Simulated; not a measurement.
**Nb: computed property card**

Nb:
```yaml
crystal:
  lattice:
    - [-1.62379, 1.62379, 1.62379]
    - [1.62379, -1.62379, 1.62379]
    - [1.62379, 1.62379, -1.62379]
  atoms:
    - { symbol: Nb, position: [0.00000, 0.00000, 0.00000] }
```

Space group Im-3m (No. 229), bcc (W type); conventional cell a = 3.2476 Å, b = 3.2476 Å, c = 3.2476 Å, α = 90.00°, β = 90.00°, γ = 90.00°.

Method: DFT-LDA with PAW potentials. Geometry: relaxed at this level of theory. Other levels are named where they apply.

### Cell and energy

* **Volume per atom**: 17.13 Å³
* **Density**: 9.01 g/cm³

### Electronic structure

Electronic character: metallic (no gap)
Density of states at the Fermi level: 1.4 states/eV per atom (mean over ±0.08 eV)

### Mechanics

* **Bulk modulus (Birch–Murnaghan fit)**: 187 GPa
* **Pressure derivative B′**: 3.5
* **Elastic constants (relaxed ions, GPa)**: C11 = 276, C12 = 148, C44 = 10.7
* **Mechanical stability**: stable (all eigenvalues of C positive)
* **Hill bulk and shear moduli**: 191 and 24.0 GPa
* **Young's modulus**: 69.1 GPa
* **Poisson's ratio**: 0.44
* **Debye temperature from the elastic constants**: 215 K

Measured values beside these (the calculation is for a static lattice, so differences also hold thermal and zero-point effects unless the basis says static lattice):

```tsv
quantity	measured	LDA	basis and source
a (Å)	3.294	3.248	static lattice; 0 K; static lattice: zero-point anharmonic expansion removed; as given in Daniel Mejia-Rodriguez, S. B. Trickey, Physical review. B. (2018), arXiv:1807.09216
B₀ (GPa)	173	187	static lattice; 0 K; 0 K value with the zero-point phonon effect removed; as given in Daniel Mejia-Rodriguez, S. B. Trickey, Physical review. B. (2018), arXiv:1807.09216
C11 (GPa)	253	276	0 K or low temperature; 4 K; as given in Rui Wang, Xiaoxiao Ma, Linfeng Zhang et al., Physical Review Materials (2022), arXiv:2209.12322
C12 (GPa)	133	148	0 K or low temperature; 4 K; as given in Rui Wang, Xiaoxiao Ma, Linfeng Zhang et al., Physical Review Materials (2022), arXiv:2209.12322
C44 (GPa)	30.8	10.7	0 K or low temperature; 4 K; as given in Rui Wang, Xiaoxiao Ma, Linfeng Zhang et al., Physical Review Materials (2022), arXiv:2209.12322
```

The LDA relaxation kept the symmetry of its start. The run is not spin-polarised. As this level gives no gap, shear constants depend on the k-mesh and smearing (Fermi–Dirac, 0.1 eV here). Scalar-relativistic: spin–orbit coupling is off unless named, which matters more the heavier the elements.

Potentials: the later of the program's two PAW sets.
